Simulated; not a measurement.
# NH₃O (triplet): one geometry, many settings at distance N1–H4 along a hydrogen transfer = 1.413 Å

Aim: run NH₃O (triplet) at one geometry under a spread of methods and options, and see what each costs and gives.

Method: the settings change from run to run; program: unnamed code, Gaussian basis.

2 further runs of the same task are left out: 2 that didn't finish.

### 1 The system

The geometry derives from fragments relaxed apart (PBE0/def2-TZVP) and kept rigid, so it is no stationary point. A hydrogen atom is moved between rigid fragments.

5 atoms, charge 0, spin multiplicity 3.

Atoms are counted from 1 here; the program's logs count them from 0.

Bond lengths: N1–H2 1.012 Å, N1–H3 1.012 Å, H4–O5 1.150 Å. Angles: H2–N1–H3 107.1°.

### 2 BCCD(T) on UHF/STO-3G

The input, in.yaml:

```yaml
crystal:
  periodic: [false, false, false]
  atoms:
    - {symbol: N, position_ang: [-1.266470, -0.017258, -0.026862]}
    - {symbol: H, position_ang: [-1.563750, 0.950575, -0.026861]}
    - {symbol: H, position_ang: [-1.563749, -0.419557, 0.853398]}
    - {symbol: H, position_ang: [0.146530, -0.017258, -0.026862]}
    - {symbol: O, position_ang: [1.296530, -0.017257, -0.026862]}
basis:
  gaussian: {orbitals: STO-3G}
magnetization: {spin_polarized: true, initial_magnetization: 2}
correlation: {method: bccd_t, electrons: outside_noble_gas}
```

Run with:

```sh
> dft run in.yaml --threads 1 --pin off --events-out ev --progress --plain --max-ram 2393MiB
```

Standard output, cut to the lines that bear on the results:

```text
Functional definition: HF
  name "HF"
  cite "Fock, Z. Phys. 61, 126 (1930) doi:10.1007/BF01340294"
  parent pbe
[...]
167 factors; integrals over basis functions are off by at most 2.8e-5 eV
[...]
mean field -3515.31547186 eV, -129.1854608245 hartree, gradient 7.1e-6 eV, S^2 2.069677; 12 other end points of the search recorded, 0 dependent functions left out
determinant -3515.31547186 eV, -129.1854608245 hartree, with singles and doubles -3517.53713759 eV, -129.2671055342 hartree
determinant -3515.31021644 eV, -129.1852676911 hartree, with singles and doubles -3517.53250787 eV, -129.2669353949 hartree
determinant -3513.81106337 eV, -129.1301748320 hartree, with singles and doubles -3515.88674525 eV, -129.2064547343 hartree
determinant -3512.88287873 eV, -129.0960646758 hartree, with singles and doubles -3515.08495740 eV, -129.1769895745 hartree
determinant -3512.87855387 eV, -129.0959057401 hartree, with singles and doubles -3515.07393717 eV, -129.1765845882 hartree
determinant -3515.31547186 eV, -129.1854608245 hartree, with singles and doubles -3517.53713745 eV, -129.2671055291 hartree
determinant -3515.31021644 eV, -129.1852676911 hartree, with singles and doubles -3517.53255707 eV, -129.2669372030 hartree
2 core orbitals not correlated: weight in the atoms' cores, before any rotation towards them, 1.000 or more for the frozen orbitals, at most 0.000 for the correlated occupied ones
reference -3515.31547186 eV, -129.1854608245 hartree; 8, 6 occupied and 3, 5 virtual orbitals, 167 factors
second order -1.44694281 eV of doubles, -0.00000000 eV of singles
cycle   1  -2.22130297 eV  change    3.6e-4 eV  update   4.9e-3
[...]
cycle  10  -2.21839986 eV  change    4.6e-7 eV  update   6.4e-6
perturbative correction -0.01474586 eV, -0.0005419004 hartree
Total energy: -3517.54861758 eV, -129.2675274161 hartree
```

Run time: 0.6 s. Hardware: 1 thread of Intel Xeon Platinum 8488C, shared host.

From the report: ⟨S²⟩ of the determinant 2.070 (pure triplet: 2.00); correlation -2.2331 eV; largest double amplitude 0.10.

### 3 CISD/cc-pVDZ

Changes to in.yaml since step 2:

```diff
@@ -9,4 +9,6 @@
 basis:
-  gaussian: {orbitals: STO-3G}
-magnetization: {spin_polarized: true, initial_magnetization: 2}
-correlation: {method: bccd_t, electrons: outside_noble_gas}
+  gaussian: {orbitals: cc-pVDZ}
+magnetization: {spin_polarized: false, initial_magnetization: 2}
+correlation: {active_space: {ras: {orbitals: [6, 2, 33], electrons: 14, max_holes: 2, max_particles: 2}, fixed_orbitals: true}}
+accuracy: high
+output: {forces: true}
```

Launched as before.

Standard output, cut to the lines that bear on the results:

```text
Functional definition: HF
  name "HF"
  cite "Fock, Z. Phys. 61, 126 (1930) doi:10.1007/BF01340294"
  parent pbe
[...]
881 factors; integrals over basis functions are off by at most 2.9e-9 eV
[...]
mean field -3562.63046209 eV, -130.9242546443 hartree, gradient 2.6e-8 eV, S^2 2.000000; 10 other end points of the search recorded, 0 dependent functions left out
reference -3562.63046209 eV, -130.9242546443 hartree; 10, 8 occupied and 33, 35 virtual orbitals, 881 factors
state -3571.41423978 eV, -131.2470525202 hartree
[...]
Total energy: -3571.41423978 eV, -131.2470525202 hartree
Atom 0 at    -1.266470    -0.017258    -0.026862 Å, force    -0.045702    -0.451822    -0.703266 eV/Å
Atom 1 at    -1.563750     0.950575    -0.026861 Å, force    -0.328275     0.653105     0.208145 eV/Å
Atom 2 at    -1.563749    -0.419557     0.853398 Å, force    -0.328275    -0.082165     0.680529 eV/Å
Atom 3 at     0.146530    -0.017258    -0.026862 Å, force     3.692977    -0.251630    -0.391667 eV/Å
Atom 4 at     1.296530    -0.017257    -0.026862 Å, force    -2.990725     0.132512     0.206259 eV/Å
Dipole moment:    -0.771076     0.176561     0.274820 e Å
```

It took 6.5 s on 1 thread of Intel Xeon Platinum 8488C, shared host.

From the report: 171,031 determinants.

### 4 NEVPT4(SD)(8,7)/6-31G

Changes to in.yaml since step 3:

```diff
@@ -9,6 +9,4 @@
 basis:
-  gaussian: {orbitals: cc-pVDZ}
+  gaussian: {orbitals: 6-31G}
 magnetization: {spin_polarized: false, initial_magnetization: 2}
-correlation: {active_space: {ras: {orbitals: [6, 2, 33], electrons: 14, max_holes: 2, max_particles: 2}, fixed_orbitals: true}}
-accuracy: high
-output: {forces: true}
+correlation: {method: fic_nevpt4_sd, electrons: outside_noble_gas, active_space: {window: {electrons: 8, orbitals: 7}}}
```

Same command.

Standard output, cut to the lines that bear on the results:

```text
Functional definition: HF
  name "HF"
  cite "Fock, Z. Phys. 61, 126 (1930) doi:10.1007/BF01340294"
  parent pbe
[...]
303 factors; integrals over basis functions are off by at most 2.6e-4 eV
[...]
mean field -3561.17318275 eV, -130.8707006161 hartree, gradient 1.1e-6 eV, S^2 2.000000; 10 other end points of the search recorded, 0 dependent functions left out
reference -3561.17318275 eV, -130.8707006161 hartree; 10, 8 occupied and 14, 16 virtual orbitals, 303 factors
state -3562.67665639 eV, -130.9259522535 hartree
state -3562.67665639 eV, -130.9259522535 hartree; corrected -3567.00859283 eV, -131.0851479814 hartree
state -3562.48418590 eV, -130.9188790932 hartree
state -3562.48418590 eV, -130.9188790932 hartree; corrected -3566.93405236 eV, -131.0824086694 hartree
state -3562.67665639 eV, -130.9259522535 hartree; corrected -3567.00859283 eV, -131.0851479814 hartree
Total energy: -3567.00859283 eV, -131.0851479814 hartree
```

Run time: 7.5 s. Hardware: 1 thread of Intel Xeon Platinum 8488C, shared host.

From the report: 1,225 determinants; active occupations 2.00, 1.98, 1.96, 1.00, 1.00, 0.04, 0.02.

### 5 MP2 on UHF/STO-3G

Changes to in.yaml since step 4:

```diff
@@ -9,4 +9,4 @@
 basis:
-  gaussian: {orbitals: 6-31G}
-magnetization: {spin_polarized: false, initial_magnetization: 2}
-correlation: {method: fic_nevpt4_sd, electrons: outside_noble_gas, active_space: {window: {electrons: 8, orbitals: 7}}}
+  gaussian: {orbitals: STO-3G}
+magnetization: {spin_polarized: true, initial_magnetization: 2}
+correlation: {method: mp2, electrons: valence}
```

Launched as before.

Standard output, cut to the lines that bear on the results:

```text
Functional definition: HF
  name "HF"
  cite "Fock, Z. Phys. 61, 126 (1930) doi:10.1007/BF01340294"
  parent pbe
[...]
167 factors; integrals over basis functions are off by at most 2.8e-5 eV
[...]
mean field -3515.31547186 eV, -129.1854608245 hartree, gradient 7.1e-6 eV, S^2 2.069677; 9 other end points of the search recorded, 0 dependent functions left out
2 core orbitals not correlated: weight in the atoms' cores, before any rotation towards them, 1.000 or more for the frozen orbitals, at most 0.000 for the correlated occupied ones
reference -3515.31547186 eV, -129.1854608245 hartree; 8, 6 occupied and 3, 5 virtual orbitals, 167 factors
second order -1.44694281 eV of doubles, -0.00000000 eV of singles
Total energy: -3516.76241467 eV, -129.2386349921 hartree
```

Run time: 0.15 s. Hardware: 1 thread of Intel Xeon Platinum 8488C, shared host.

From the report: ⟨S²⟩ of the determinant 2.070 (pure triplet: 2.00).

### 6 HF/def2-SVP

Changes to in.yaml since step 5:

```diff
@@ -9,4 +9,5 @@
 basis:
-  gaussian: {orbitals: STO-3G}
-magnetization: {spin_polarized: true, initial_magnetization: 2}
-correlation: {method: mp2, electrons: valence}
+  gaussian: {orbitals: def2-SVP}
+magnetization: {spin_polarized: false, initial_magnetization: 2}
+hamiltonian: {xc: hf}
+output: {orbitals: {seedname: orbitals}}
```

Launched as before.

Standard output, cut to the lines that bear on the results:

```text
Functional definition: HF
  name "HF"
  cite "Fock, Z. Phys. 61, 126 (1930) doi:10.1007/BF01340294"
  parent pbe
[...]
427 factors; integrals over basis functions are off by at most 1.5e-3 eV
[...]
mean field -3559.39791543 eV, -130.8054607456 hartree, gradient 7.0e-6 eV, S^2 2.000000; 4 other end points of the search recorded, 0 dependent functions left out
reference -3559.39791543 eV, -130.8054607456 hartree; 10, 8 occupied and 33, 35 virtual orbitals, 427 factors
Total energy: -3559.39791543 eV, -130.8054607456 hartree
```

It took 0.54 s on 1 thread of Intel Xeon Platinum 8488C, shared host.

### 7 CCSDT on ROHF/STO-3G

Changes to in.yaml since step 6:

```diff
@@ -9,5 +9,5 @@
 basis:
-  gaussian: {orbitals: def2-SVP}
+  gaussian: {orbitals: STO-3G, point_charges: [{charge: 0.50, position_ang: [6.023, 0.910, 0.568]}]}
 magnetization: {spin_polarized: false, initial_magnetization: 2}
-hamiltonian: {xc: hf}
-output: {orbitals: {seedname: orbitals}}
+correlation: {method: ccsdt, electrons: outside_noble_gas}
+output: {forces: true}
```

The command is unchanged.

Standard output, cut to the lines that bear on the results:

```text
Functional definition: HF
  name "HF"
  cite "Fock, Z. Phys. 61, 126 (1930) doi:10.1007/BF01340294"
  parent pbe
[...]
199 factors; integrals over basis functions are off by at most 2.6e-8 eV
[...]
mean field -3515.06695586 eV, -129.1763280298 hartree, gradient 3.0e-6 eV, S^2 2.000000; 9 other end points of the search recorded, 0 dependent functions left out
[...]
determinant -3515.06695586 eV, -129.1763280298 hartree, with singles and doubles -3517.60079535 eV, -129.2694449137 hartree
determinant -3515.06341058 eV, -129.1761977433 hartree, with singles and doubles -3517.59688788 eV, -129.2693013169 hartree
determinant -3512.84406658 eV, -129.0946383557 hartree, with singles and doubles -3515.19633789 eV, -129.1810827317 hartree
determinant -3512.84189172 eV, -129.0945584308 hartree, with singles and doubles -3515.18827468 eV, -129.1807864145 hartree
[...]
reference -3515.06695586 eV, -129.1763280298 hartree; 8, 6 occupied and 3, 5 virtual orbitals, 199 factors
second order -1.56290311 eV of doubles, -0.09599963 eV of singles
cycle   1  -2.13232877 eV  change   -4.7e-1 eV  update   6.6e-2
[...]
cycle  45  -2.55607221 eV  change  -6.2e-10 eV  update   1.6e-9
[...]
Total energy: -3517.62302807 eV, -129.2702619510 hartree
Atom 0 at    -1.266470    -0.017258    -0.026862 Å, force     1.841902    -2.572575    -4.012159 eV/Å
Atom 1 at    -1.563750     0.950575    -0.026861 Å, force    -0.939858     3.195600     0.675915 eV/Å
Atom 2 at    -1.563749    -0.419557     0.853398 Å, force    -0.936986    -0.715915     3.184583 eV/Å
Atom 3 at     0.146530    -0.017258    -0.026862 Å, force     0.588685     0.009362     0.030314 eV/Å
Atom 4 at     1.296530    -0.017257    -0.026862 Å, force    -0.529218     0.093169     0.130991 eV/Å
Dipole moment:    -0.391238     0.180372     0.281089 e Å
```

It took 4.2 s on 1 thread of Intel Xeon Platinum 8488C, shared host.

From the report: correlation -2.5561 eV; T1 0.042; largest double amplitude 0.11.

### 8 CCSD/cc-pVDZ

Changes to in.yaml since step 7:

```diff
@@ -9,5 +9,6 @@
 basis:
-  gaussian: {orbitals: STO-3G, point_charges: [{charge: 0.50, position_ang: [6.023, 0.910, 0.568]}]}
+  gaussian: {orbitals: cc-pVDZ, point_charges: [{charge: -1.00, position_ang: [5.407, 0.473, 0.736]}]}
 magnetization: {spin_polarized: false, initial_magnetization: 2}
-correlation: {method: ccsdt, electrons: outside_noble_gas}
-output: {forces: true}
+hamiltonian: {xc: {name: B3LYP}}
+correlation: {method: ccsd, electrons: outside_noble_gas}
+accuracy: high
```

Same command.

Standard output, cut to the lines that bear on the results:

```text
Functional definition: B3LYP
  name "B3LYP"
  cite "Stephens, Devlin, Chabalowski & Frisch, J. Phys. Chem. 98, 11623 (1994) doi:10.1021/j100096a001"
  cite "Becke, Phys. Rev. A 38, 3098 (1988) doi:10.1103/PhysRevA.38.3098"
  cite "Lee, Yang & Parr, Phys. Rev. B 37, 785 (1988) doi:10.1103/PhysRevB.37.785"
  cite "Vosko, Wilk & Nusair, Can. J. Phys. 58, 1200 (1980) doi:10.1139/p80-159"
[...]
881 factors; integrals over basis functions are off by at most 2.9e-9 eV
[...]
mean field -3580.99062828 eV, -131.5989783068 hartree, gradient 1.3e-8 eV, S^2 2.000000; 6 other end points of the search recorded, 0 dependent functions left out
[...]
2 core orbitals not correlated: weight in the atoms' cores, before any rotation towards them, 1.000 or more for the frozen orbitals, at most 0.000 for the correlated occupied ones
reference -3561.66430650 eV, -130.8887490812 hartree; 8, 6 occupied and 33, 35 virtual orbitals, 881 factors
second order -9.17334942 eV of doubles, -0.53853337 eV of singles
cycle   1  -9.81812428 eV  change   -1.0e-1 eV  update   7.6e-2
[...]
cycle  40  -10.16560318 eV  change  -2.1e-10 eV  update  9.3e-10
Total energy: -3571.82990968 eV, -131.2623281075 hartree
```

It took 16 s on 1 thread of Intel Xeon Platinum 8488C, shared host; peak memory 0.25 GiB.

From the report: correlation -10.1656 eV; T1 0.023; largest double amplitude 0.05. The orbitals are Kohn-Sham ones, so correlation energy and T1 don't compare with those on Hartree-Fock orbitals.

### 9 CISD/def2-SVPD

Changes to in.yaml since step 8:

```diff
@@ -9,6 +9,4 @@
 basis:
-  gaussian: {orbitals: cc-pVDZ, point_charges: [{charge: -1.00, position_ang: [5.407, 0.473, 0.736]}]}
+  gaussian: {orbitals: def2-SVPD}
 magnetization: {spin_polarized: false, initial_magnetization: 2}
-hamiltonian: {xc: {name: B3LYP}}
-correlation: {method: ccsd, electrons: outside_noble_gas}
-accuracy: high
+correlation: {active_space: {ras: {orbitals: [8, 2, 57], electrons: 18, max_holes: 2, max_particles: 2}, fixed_orbitals: true}}
```

Launched as before.

Standard output, cut to the lines that bear on the results:

```text
Functional definition: HF
  name "HF"
  cite "Fock, Z. Phys. 61, 126 (1930) doi:10.1007/BF01340294"
  parent pbe
[...]
654 factors; integrals over basis functions are off by at most 1.1e-3 eV
[...]
mean field -3559.78510614 eV, -130.8196897418 hartree, gradient 2.7e-6 eV, S^2 2.000000; 10 other end points of the search recorded, 0 dependent functions left out
reference -3559.78510614 eV, -130.8196897418 hartree; 10, 8 occupied and 57, 59 virtual orbitals, 654 factors
state -3569.15238100 eV, -131.1639307433 hartree
Total energy: -3569.15238100 eV, -131.1639307433 hartree
```

It took 42 s on 1 thread of Intel Xeon Platinum 8488C, shared host; peak memory 0.44 GiB.

From the report: 894,137 determinants.

### 10 The runs in one table

Where basis and cores are those of an earlier UCCSDT(Q)/cc-pVDZ run (-3572.3896 eV), and the state is the same kind, the miss against it is given.

```
                                                  level         correlated  functions  energy (eV)  from UCCSDT(Q) (meV)    time
                                  BCCD(T) on UHF/STO-3G  outside noble gas         13   -3517.5486                         0.6 s
                                           CISD/cc-pVDZ  outside noble gas         43   -3571.4142                 975.4   6.5 s
                                  NEVPT4(SD)(8,7)/6-31G  outside noble gas         24   -3567.0086                         7.5 s
                                      MP2 on UHF/STO-3G            valence         13   -3516.7624                        0.15 s
                                            HF/def2-SVP                            43   -3559.3979                        0.54 s
           CCSDT on ROHF/STO-3G (beside a point charge)  outside noble gas         13   -3517.6230                         4.2 s
CCSD/cc-pVDZ (beside a point charge, on B3LYP orbitals)  outside noble gas         43   -3571.8299                          16 s
                                         CISD/def2-SVPD                all         67   -3569.1524                          42 s
```

### 11 Results

```
quantity                      value
    runs                          8
quickest  MP2 on UHF/STO-3G, 0.15 s
 slowest       CISD/def2-SVPD, 42 s
```

In words: Total energies in different bases, with other cores or another treatment of relativity can't be set against each other. CISD/def2-SVPD took 277 times as long as MP2 on UHF/STO-3G; the jobs differ in more than the method.
